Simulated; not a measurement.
MgSe, first-principles data

MgSe:
Space group Fm-3m (No. 225); a = 5.449 Å, b = 5.449 Å, c = 5.449 Å, α = 90.00°, β = 90.00°, γ = 90.00°

```json
[
 {"atom": "Se", "site": "4a", "symmetry": "m-3m", "x": "0.0000", "y": "0.0000", "z": "0.0000"},
 {"atom": "Mg", "site": "4b", "symmetry": "m-3m", "x": "0.5000", "y": "0.5000", "z": "0.5000"}
]
```
(The calculation used a cell of 2 atoms; values per cell refer to that cell.)

Space group Fm-3m (No. 225), rock salt; conventional cell a = b = c = 5.449 Å, α = β = γ = 90.00°.

Method: PBEsol (plane waves, PAW). Structure relaxed to zero pressure with the same functional. Other levels are named where they apply.

**Cell and energy**

- Volume per atom = 20.23 Å³
- Density = 4.24 g/cm³
- Formation energy from the elements (no fitted shifts) = -1.26 eV/atom

**Electronic structure**

- Band gap: 1.78 eV (indirect)
- Valence-band maximum: at Γ
- Conduction-band minimum: at X (3 equivalent valleys)
- Smallest direct gap on the standard path: 2.50 eV
- Electron effective mass: 0.23, 0.23, 0.49 mₑ (principal values)
- Electron effective mass with spin–orbit coupling: 0.23, 0.23, 0.49 mₑ (principal values)
- Hole effective mass, band 1 of 3 at the edge: 0.78 along [100], 2.1 along [111] (mₑ)
- Hole effective mass, band 2 of 3 at the edge: 0.78 along [100], 0.78 along [110], 2.1 along [111] (mₑ)
- Hole effective mass, band 3 of 3 at the edge: 0.16 along [100], 0.13 along [110], 0.13 along [111] (mₑ)
- Hole effective mass with spin–orbit coupling, band 1 of 2 at the edge: 0.75 along [100], 1.5 along [110], 2.1 along [111] (mₑ)
- Hole effective mass with spin–orbit coupling, band 2 of 2 at the edge: 0.20 along [100], 0.18 along [110], 0.17 along [111] (mₑ)
- HSE06 gap on the PBEsol cell: 2.68 eV
- Gap with spin–orbit coupling: 1.64 eV

**Mechanics**

- Bulk modulus (Birch–Murnaghan fit): 64.7 GPa
- Pressure derivative B′: 4.1

Measured values beside these (the calculation is for a static lattice, so differences also hold thermal and zero-point effects unless the basis says static lattice):

```tsv
quantity	measured	PBEsol	basis and source
a (Å)	5.460	5.449	room temperature; as given in M J Lucero, T M Henderson, G E Scuseria, Journal of Physics Condensed Matter (2012), arXiv:1111.4515
ΔH_f (eV/atom)	-1.52	-1.26	room temperature; 298 K; as given in Yubo Zhang, Daniil A. Kitchaev, Julia Yang et al., npj Computational Materials (2018), doi:10.1038/s41524-018-0065-z
```

Symmetry was held in the PBEsol relaxation. The references are the lowest solids computed at this level, not always the standard phases. Spin–orbit coupling is left out wherever it is not named.

Potentials: the later of the program's two PAW sets.
